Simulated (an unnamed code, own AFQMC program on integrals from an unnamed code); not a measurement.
**AlPH (doublet): quantum Monte Carlo beside coupled cluster at angle P2–Al1–H3 = 138.6°, cc-pVDZ**

Aim: compute AlPH (doublet) with auxiliary-field quantum Monte Carlo on the same integrals as coupled cluster, and set the energies side by side.

The runs use the unnamed code, Gaussian basis, and an in-house AFQMC program on its integrals; all values are calculated; cc-pVDZ, frozen cores.

To be run: PBE (unrestricted); r2SCAN (unrestricted); PBE0 (unrestricted); B3LYP (unrestricted); wB97M-V (unrestricted); B2PLYP (unrestricted); CCSD(T) on UHF; CCSDT(Q) on UHF; Phaseless AFQMC, CISD trial on UHF; Phaseless AFQMC, single-determinant trial on UHF; Free-projection AFQMC, CISD trial on UHF; Free-projection AFQMC, CISD trial on UHF.

6 further runs of the same task are left out: 6 that didn't finish. Runs told in other sessions of the task aren't counted.

### 1 What is computed

The geometry derives from a PBE0/def2-TZVP stationary point (not a proven minimum). One angle is set to the value named; bond lengths are kept.

3 atoms, charge 0, spin multiplicity 2.

Atoms are counted from 1 here; the program's logs count them from 0.

Bond lengths: Al1–P2 2.144 Å, Al1–H3 1.581 Å. Angles: P2–Al1–H3 138.6°.

Coordinates:

```xyz
3
AlHP
Al   -0.4077    0.0000    1.0284
P     0.3502    0.0000   -0.9774
H     0.1513    0.0000    2.5077
```

### 2 PBE (unrestricted)

The input, in.yaml:

```yaml
crystal:
  periodic: [false, false, false]
  atoms:
    - {symbol: Al, position_ang: [-0.407696, 0.000000, 1.028360]}
    - {symbol: P, position_ang: [0.350225, 0.000000, -0.977419]}
    - {symbol: H, position_ang: [0.151289, 0.000000, 2.507672]}
basis:
  gaussian: {orbitals: cc-pVDZ}
magnetization: {spin_polarized: true, initial_magnetization: 1}
hamiltonian: {xc: {name: PBE}}
output: {orbitals: {seedname: orbitals}}
```

Command:

```bash
$ dft run in.yaml --threads 1 --pin off --events-out ev --progress --plain --max-ram 1382MiB
```

The program printed:

```text
Functional definition: PBE
  name "PBE"
  cite "Perdew, Burke & Ernzerhof, Phys. Rev. Lett. 77, 3865 (1996) doi:10.1103/PhysRevLett.77.3865"
  parent pbe
  parameter kappa = 0.804
  parameter beta = 0.06672455060314922
  exchange = pbe_x(kappa = kappa, mu = beta*pi^2/3)
  correlation = pbe_c(beta = beta)
416 factors; integrals over basis functions are off by at most 8.8e-4 eV
mean field evaluation 1: about -15889.3364 eV, gradient 1.5e1 eV
mean field evaluation 2: about -15865.0586 eV, gradient 4.7e1 eV
mean field evaluation 4: about -15891.4072 eV, gradient 3.8e0 eV
mean field evaluation 8: about -15891.5496 eV, gradient 1.5e-1 eV
mean field evaluation 16: about -15891.5498 eV, gradient 7.1e-5 eV
mean field evaluation 32: about -15890.7233 eV, gradient 3.1e0 eV
mean field evaluation 64: about -15891.5349 eV, gradient 1.1e-1 eV
mean field evaluation 96: about -15891.5489 eV, gradient 2.9e-2 eV
mean field -15891.54978155 eV, -584.0036827928 hartree, gradient 6.2e-6 eV, S^2 0.754901; 11 other end points of the search recorded, 0 dependent functions left out
reference -15891.54981279 eV, -584.0036839409 hartree; 15, 14 occupied and 26, 27 virtual orbitals, 416 factors
Total energy: -15891.54981279 eV, -584.0036839409 hartree
```

Wall time 14 s (1 thread of AMD EPYC, shared host).

From the report: ⟨S²⟩ of the determinant 0.755 (pure doublet: 0.75).

### 3 r2SCAN (unrestricted)

in.yaml, as its differences from that of step 2:

```diff
@@ -9,3 +9,2 @@
 magnetization: {spin_polarized: true, initial_magnetization: 1}
-hamiltonian: {xc: {name: PBE}}
-output: {orbitals: {seedname: orbitals}}
+hamiltonian: {xc: {name: r2SCAN}}
```

Same command.

The program printed:

```text
Functional definition: r2SCAN
  name "r2SCAN"
  cite "Furness, Kaplan, Ning, Perdew & Sun, J. Phys. Chem. Lett. 11, 8208 (2020) doi:10.1021/acs.jpclett.0c02405"
  cite "Furness, Kaplan, Ning, Perdew & Sun, J. Phys. Chem. Lett. 11, 9248 (2020) doi:10.1021/acs.jpclett.0c03077"
  parent r2scan
  parameter k0 = 0.174
  parameter k1 = 0.065
  parameter a1 = 4.9479
  exchange = r2scan_x(k0 = k0, k1 = k1, a1 = a1)
  correlation = r2scan_c
416 factors; integrals over basis functions are off by at most 8.8e-4 eV
mean field evaluation 1: about -15896.2873 eV, gradient 1.3e1 eV
mean field evaluation 2: about -15880.6247 eV, gradient 4.1e1 eV
mean field evaluation 4: about -15898.0364 eV, gradient 2.4e0 eV
mean field evaluation 8: about -15898.0952 eV, gradient 5.2e-2 eV
mean field evaluation 16: about -15898.0953 eV, gradient 6.9e-5 eV
mean field evaluation 32: about -15896.5433 eV, gradient 1.2e-1 eV
mean field evaluation 64: about -15898.0820 eV, gradient 3.1e-1 eV
mean field evaluation 96: about -15898.0512 eV, gradient 9.1e-1 eV
mean field -15898.09530239 eV, -584.2442262469 hartree, gradient 2.0e-6 eV, S^2 0.761024; 13 other end points of the search recorded, 0 dependent functions left out
reference -15898.09531452 eV, -584.2442266926 hartree; 15, 14 occupied and 26, 27 virtual orbitals, 416 factors
Total energy: -15898.09531452 eV, -584.2442266926 hartree
```

Run time: 40 s. Hardware: 1 thread of AMD EPYC, shared host.

From the report: ⟨S²⟩ of the determinant 0.761 (pure doublet: 0.75).

### 4 PBE0 (unrestricted)

in.yaml, as its differences from that of step 3:

```diff
@@ -9,2 +9,3 @@
 magnetization: {spin_polarized: true, initial_magnetization: 1}
-hamiltonian: {xc: {name: r2SCAN}}
+hamiltonian: {xc: {name: PBE0}}
+output: {orbitals: {seedname: orbitals}}
```

Same command.

The program printed:

```text
Functional definition: PBE0
  name "PBE0"
  cite "Adamo & Barone, J. Chem. Phys. 110, 6158 (1999) doi:10.1063/1.478522"
  cite "Perdew, Burke & Ernzerhof, Phys. Rev. Lett. 77, 3865 (1996) doi:10.1103/PhysRevLett.77.3865"
  parent pbe
  parameter a = 0.25
  parameter kappa = 0.804
  parameter beta = 0.06672455060314922
  exchange = (1 - a)*pbe_x(kappa = kappa, mu = beta*pi^2/3) + a*exact_x
  correlation = pbe_c(beta = beta)
416 factors; integrals over basis functions are off by at most 8.8e-4 eV
mean field evaluation 1: about -15891.4956 eV, gradient 1.2e1 eV
mean field evaluation 2: about -15885.8400 eV, gradient 2.7e1 eV
mean field evaluation 4: about -15892.8685 eV, gradient 8.6e-1 eV
mean field evaluation 8: about -15892.9212 eV, gradient 8.6e-2 eV
mean field evaluation 16: about -15892.9215 eV, gradient 9.9e-4 eV
mean field evaluation 32: about -15892.9200 eV, gradient 2.6e-3 eV
mean field -15892.92146356 eV, -584.0540911767 hartree, gradient 7.4e-6 eV, S^2 0.756670; 4 other end points of the search recorded, 0 dependent functions left out
reference -15892.92148713 eV, -584.0540920428 hartree; 15, 14 occupied and 26, 27 virtual orbitals, 416 factors
Total energy: -15892.92148713 eV, -584.0540920428 hartree
```

It took 7.5 s on 1 thread of AMD EPYC, shared host.

From the report: ⟨S²⟩ of the determinant 0.757 (pure doublet: 0.75).

### 5 B3LYP (unrestricted)

in.yaml, as its differences from that of step 4:

```diff
@@ -9,3 +9,2 @@
 magnetization: {spin_polarized: true, initial_magnetization: 1}
-hamiltonian: {xc: {name: PBE0}}
-output: {orbitals: {seedname: orbitals}}
+hamiltonian: {xc: {name: B3LYP}}
```

Same command.

The program printed:

```text
Functional definition: B3LYP
  name "B3LYP"
  cite "Stephens, Devlin, Chabalowski & Frisch, J. Phys. Chem. 98, 11623 (1994) doi:10.1021/j100096a001"
  cite "Becke, Phys. Rev. A 38, 3098 (1988) doi:10.1103/PhysRevA.38.3098"
  cite "Lee, Yang & Parr, Phys. Rev. B 37, 785 (1988) doi:10.1103/PhysRevB.37.785"
  cite "Vosko, Wilk & Nusair, Can. J. Phys. 58, 1200 (1980) doi:10.1139/p80-159"
  parameter a0 = 0.2
  parameter ax = 0.72
  parameter ac = 0.81
  exchange = (1 - a0 - ax)*slater_x + ax*b88_x + a0*exact_x
  correlation = (1 - ac)*vwn_rpa_c + ac*lyp_c
416 factors; integrals over basis functions are off by at most 8.8e-4 eV
mean field evaluation 1: about -15898.9420 eV, gradient 1.3e1 eV
mean field evaluation 2: about -15888.9330 eV, gradient 3.4e1 eV
mean field evaluation 4: about -15900.6042 eV, gradient 1.4e0 eV
mean field evaluation 8: about -15900.6582 eV, gradient 4.6e-2 eV
mean field evaluation 16: about -15900.6583 eV, gradient 4.0e-4 eV
mean field evaluation 32: about -15900.6558 eV, gradient 2.5e-2 eV
mean field evaluation 64: about -15900.6578 eV, gradient 2.7e-2 eV
mean field -15900.65825505 eV, -584.3384130198 hartree, gradient 8.0e-6 eV, S^2 0.754925; 5 other end points of the search recorded, 0 dependent functions left out
reference -15900.65845329 eV, -584.3384203049 hartree; 15, 14 occupied and 26, 27 virtual orbitals, 416 factors
Total energy: -15900.65845329 eV, -584.3384203049 hartree
```

It took 18 s on 1 thread of AMD EPYC, shared host.

From the report: ⟨S²⟩ of the determinant 0.755 (pure doublet: 0.75).

### 6 wB97M-V (unrestricted)

in.yaml, as its differences from that of step 5:

```diff
@@ -9,2 +9,3 @@
 magnetization: {spin_polarized: true, initial_magnetization: 1}
-hamiltonian: {xc: {name: B3LYP}}
+hamiltonian: {xc: {name: wB97M-V}}
+output: {orbitals: {seedname: orbitals}}
```

Same command.

The program printed:

```text
Functional definition: wB97M-V
  name "wB97M-V"
  cite "Mardirossian & Head-Gordon, J. Chem. Phys. 144, 214110 (2016) doi:10.1063/1.4952647"
  cite "Becke, J. Chem. Phys. 107, 8554 (1997) doi:10.1063/1.475007"
  cite "Vydrov & Van Voorhis, J. Chem. Phys. 133, 244103 (2010) doi:10.1063/1.3521275"
  # Of w^i u^j: cxij and so on, Table III.
  parameter omega = 0.3/bohr
  parameter cx = 0.15
  parameter cx01 = 1.007
  parameter cx10 = 0.259
  parameter css00 = 0.443
  parameter css04 = -1.437
  parameter css10 = -4.535
  parameter css20 = -3.390
  parameter css43 = 4.278
  parameter cos00 = 1.000
  parameter cos10 = 1.358
  parameter cos20 = 2.924
  parameter cos21 = -8.812
  parameter cos60 = -1.390
  parameter cos61 = 9.142
  parameter b = 6.0
  parameter c = 0.01
  gx(w, u) = 1 - cx + cx01*u + cx10*w
  gss(w, u) = css00 + css04*u^4 + css10*w + css20*w^2 + css43*w^4*u^3
  gos(w, u) = cos00 + cos10*w + (cos20 + cos21*u)*w^2 + (cos60 + cos61*u)*w^6
  exchange = spin_sum(e_x_unif_sr(omega)*gx(b97_w, b97_u_x)) + cx*exact_x_sr(omega) + exact_x_lr(omega)
  correlation = spin_sum(e_c_pw_mod_same_spin*gss(b97_w, b97_u_same))
      + integral(e_c_pw_mod_opposite_spin*gos(b97_w_opposite, b97_u_opposite)) + vv10(b, c)
416 factors; integrals over basis functions are off by at most 8.8e-4 eV
137 factors; integrals over basis functions are off by at most 2.0e-5 eV
mean field evaluation 1: about -15897.3310 eV, gradient 1.0e1 eV
mean field evaluation 2: about -15897.6216 eV, gradient 9.8e0 eV
mean field evaluation 4: about -15898.4138 eV, gradient 6.7e-1 eV
mean field evaluation 8: about -15898.4548 eV, gradient 1.0e-1 eV
mean field evaluation 16: about -15898.4555 eV, gradient 1.6e-3 eV
mean field evaluation 32: about -15898.4555 eV, gradient 2.6e-2 eV
mean field evaluation 64: about -15898.2479 eV, gradient 1.2e0 eV
mean field -15898.45814477 eV, -584.2575604583 hartree, gradient 3.5e-6 eV, S^2 0.769837; 4 other end points of the search recorded, 0 dependent functions left out
reference -15898.45818140 eV, -584.2575618043 hartree; 15, 14 occupied and 26, 27 virtual orbitals, 416 factors
Total energy: -15898.45818140 eV, -584.2575618043 hartree
```

Wall time 1.8 min (1 thread of AMD EPYC, shared host).

From the report: ⟨S²⟩ of the determinant 0.770 (pure doublet: 0.75).

### 7 B2PLYP (unrestricted)

in.yaml, as its differences from that of step 6:

```diff
@@ -9,3 +9,3 @@
 magnetization: {spin_polarized: true, initial_magnetization: 1}
-hamiltonian: {xc: {name: wB97M-V}}
-output: {orbitals: {seedname: orbitals}}
+hamiltonian: {xc: {name: B2PLYP}}
+correlation: {electrons: outside_noble_gas}
```

Same command.

The program printed:

```text
Functional definition: B2PLYP
  name "B2PLYP"
  cite "Grimme, J. Chem. Phys. 124, 034108 (2006) doi:10.1063/1.2148954"
  cite "Becke, Phys. Rev. A 38, 3098 (1988) doi:10.1103/PhysRevA.38.3098"
  cite "Lee, Yang & Parr, Phys. Rev. B 37, 785 (1988) doi:10.1103/PhysRevB.37.785"
  parameter a = 0.53
  parameter c = 0.27
  exchange = (1 - a)*b88_x + a*exact_x
  correlation = (1 - c)*lyp_c + c*(mp2_os + mp2_ss)
416 factors; integrals over basis functions are off by at most 8.8e-4 eV
mean field evaluation 1: about -15890.1552 eV, gradient 1.0e1 eV
mean field evaluation 2: about -15890.1573 eV, gradient 1.0e1 eV
mean field evaluation 4: about -15891.2038 eV, gradient 9.3e-1 eV
mean field evaluation 8: about -15891.2199 eV, gradient 6.8e-2 eV
mean field evaluation 16: about -15891.2203 eV, gradient 1.5e-3 eV
mean field evaluation 32: about -15891.2199 eV, gradient 2.8e-1 eV
mean field evaluation 64: about -15891.2521 eV, gradient 7.5e-1 eV
mean field -15891.26555347 eV, -583.9932376035 hartree, gradient 1.5e-6 eV, S^2 0.996068; 5 other end points of the search recorded, 0 dependent functions left out
10 core orbitals not correlated: weight in the atoms' cores, before any rotation towards them, 1.000 or more for the frozen orbitals, at most 0.000 for the correlated occupied ones
reference -15891.26568173 eV, -583.9932423168 hartree; 5, 4 occupied and 26, 27 virtual orbitals, 416 factors
second order -5.09504256 eV of doubles, -0.00000000 eV of singles
Total energy: -15892.64134322 eV, -584.0437969442 hartree
```

Wall time 13 s (1 thread of AMD EPYC, shared host).

From the report: ⟨S²⟩ of the determinant 0.996 (pure doublet: 0.75).

### 8 CCSD(T) on UHF

in.yaml, as its differences from that of step 7:

```diff
@@ -9,3 +9,2 @@
 magnetization: {spin_polarized: true, initial_magnetization: 1}
-hamiltonian: {xc: {name: B2PLYP}}
-correlation: {electrons: outside_noble_gas}
+correlation: {method: ccsd_t, electrons: outside_noble_gas, hamiltonian_folder: ham}
```

Same command.

The program printed:

```text
Functional definition: HF
  name "HF"
  cite "Fock, Z. Phys. 61, 126 (1930) doi:10.1007/BF01340294"
  parent pbe
  exchange = exact_x
  correlation = 0
416 factors; integrals over basis functions are off by at most 8.8e-4 eV
mean field evaluation 1: about -15867.8249 eV, gradient 9.3e0 eV
mean field evaluation 2: about -15867.8283 eV, gradient 9.3e0 eV
mean field evaluation 4: about -15868.8076 eV, gradient 1.2e0 eV
mean field evaluation 8: about -15868.8430 eV, gradient 2.7e-2 eV
mean field evaluation 16: about -15868.8505 eV, gradient 4.0e-1 eV
mean field evaluation 32: about -15868.4572 eV, gradient 2.7e0 eV
mean field evaluation 64: about -15868.8432 eV, gradient 6.6e-3 eV
mean field evaluation 96: about -15868.9398 eV, gradient 2.1e-4 eV
mean field evaluation 128: about -15868.9371 eV, gradient 2.6e-1 eV
mean field evaluation 160: about -15868.8443 eV, gradient 2.0e-2 eV
mean field evaluation 192: about -15868.8431 eV, gradient 1.4e-2 eV
mean field evaluation 224: about -15868.6220 eV, gradient 2.1e0 eV
mean field evaluation 256: about -15868.8644 eV, gradient 3.3e-1 eV
mean field evaluation 288: about -15868.1792 eV, gradient 4.9e-2 eV
mean field evaluation 320: about -15866.5429 eV, gradient 4.8e0 eV
mean field evaluation 352: about -15862.3723 eV, gradient 8.9e0 eV
mean field evaluation 384: about -15865.2904 eV, gradient 3.1e-4 eV
mean field evaluation 416: about -15865.4173 eV, gradient 2.2e0 eV
mean field evaluation 448: about -15865.2795 eV, gradient 5.4e0 eV
mean field evaluation 480: about -15868.8462 eV, gradient 5.6e-1 eV
mean field evaluation 512: about -15868.1785 eV, gradient 9.4e-2 eV
mean field evaluation 544: about -15866.8606 eV, gradient 1.2e-3 eV
mean field evaluation 576: about -15867.1437 eV, gradient 2.2e0 eV
mean field evaluation 608: about -15866.3108 eV, gradient 2.5e-3 eV
mean field evaluation 640: about -15865.2832 eV, gradient 7.7e0 eV
mean field evaluation 672: about -15868.1698 eV, gradient 3.4e-1 eV
mean field evaluation 704: about -15868.8537 eV, gradient 3.1e-1 eV
mean field evaluation 736: about -15866.4137 eV, gradient 6.4e0 eV
mean field evaluation 768: about -15866.8778 eV, gradient 3.2e-4 eV
mean field evaluation 800: about -15867.3145 eV, gradient 1.9e0 eV
mean field evaluation 832: about -15867.8744 eV, gradient 3.4e0 eV
mean field evaluation 864: about -15865.5350 eV, gradient 4.9e-3 eV
mean field evaluation 896: about -15868.8415 eV, gradient 1.5e-1 eV
mean field evaluation 928: about -15868.8416 eV, gradient 4.8e-2 eV
mean field evaluation 960: about -15868.9357 eV, gradient 1.9e-1 eV
mean field evaluation 992: about -15867.8540 eV, gradient 1.9e0 eV
mean field evaluation 1024: about -15867.3839 eV, gradient 1.0e0 eV
mean field evaluation 1056: about -15866.5869 eV, gradient 1.5e-3 eV
mean field evaluation 1088: about -15865.5357 eV, gradient 9.2e-2 eV
mean field evaluation 1120: about -15866.3107 eV, gradient 1.2e-2 eV
mean field evaluation 1152: about -15865.2866 eV, gradient 2.5e-1 eV
mean field evaluation 1184: about -15866.8559 eV, gradient 2.5e-2 eV
mean field -15869.20938556 eV, -583.1826883829 hartree, gradient 2.1e-6 eV, S^2 1.427532; 25 other end points of the search recorded, 0 dependent functions left out
determinant -15869.20938556 eV, -583.1826883829 hartree, with singles and doubles -15873.77868080 eV, -583.3506068858 hartree
determinant -15868.93983555 eV, -583.1727826027 hartree, with singles and doubles -15873.70642823 eV, -583.3479516528 hartree
determinant -15868.84324733 eV, -583.1692330509 hartree, with singles and doubles -15873.79168478 eV, -583.3510847733 hartree
determinant -15868.17937150 eV, -583.1448360644 hartree, with singles and doubles -15872.28855446 eV, -583.2958457529 hartree
determinant -15867.45665131 eV, -583.1182765873 hartree, with singles and doubles -15871.96832090 eV, -583.2840773867 hartree
determinant -15867.16621868 eV, -583.1076033850 hartree, with singles and doubles -15871.94120590 eV, -583.2830809287 hartree
determinant -15866.87777279 eV, -583.0970031942 hartree, with singles and doubles -15871.98668881 eV, -583.2847523949 hartree
determinant -15866.86059528 eV, -583.0963719322 hartree, with singles and doubles -15872.01570605 eV, -583.2858187589 hartree
determinant -15866.70585302 eV, -583.0906852590 hartree, with singles and doubles -15870.96929705 eV, -583.2473639372 hartree
determinant -15866.58690112 eV, -583.0863138571 hartree, with singles and doubles -15871.22237421 eV, -583.2566643514 hartree
determinant -15866.31075385 eV, -583.0761656321 hartree, with singles and doubles -15870.53057155 eV, -583.2312410723 hartree
determinant -15869.20938556 eV, -583.1826883829 hartree, with singles and doubles -15873.80913888 eV, -583.3517261995 hartree
determinant -15868.93983555 eV, -583.1727826027 hartree, with singles and doubles -15873.76052022 eV, -583.3499394967 hartree
determinant -15868.84324733 eV, -583.1692330509 hartree, with singles and doubles -15873.79434817 eV, -583.3511826508 hartree
10 core orbitals not correlated: weight in the atoms' cores, before any rotation towards them, 1.000 or more for the frozen orbitals, at most 0.000 for the correlated occupied ones
reference -15868.84324733 eV, -583.1692330509 hartree; 5, 4 occupied and 26, 27 virtual orbitals, 416 factors
second order -4.14215509 eV of doubles, -0.00000000 eV of singles
cycle   1  -4.95109822 eV  change    2.6e-6 eV  update   2.7e-6
perturbative correction -0.23455904 eV, -0.0086198856 hartree
Total energy: -15874.02890458 eV, -583.3598024400 hartree
```

It took 21 s on 1 thread of AMD EPYC, shared host.

From the report: ⟨S²⟩ of the determinant 0.792 (pure doublet: 0.75); correlation -5.1857 eV; T1 0.033; largest double amplitude 0.09.

This run also writes the integrals to the folder ham.

[end of part 1 of 2]
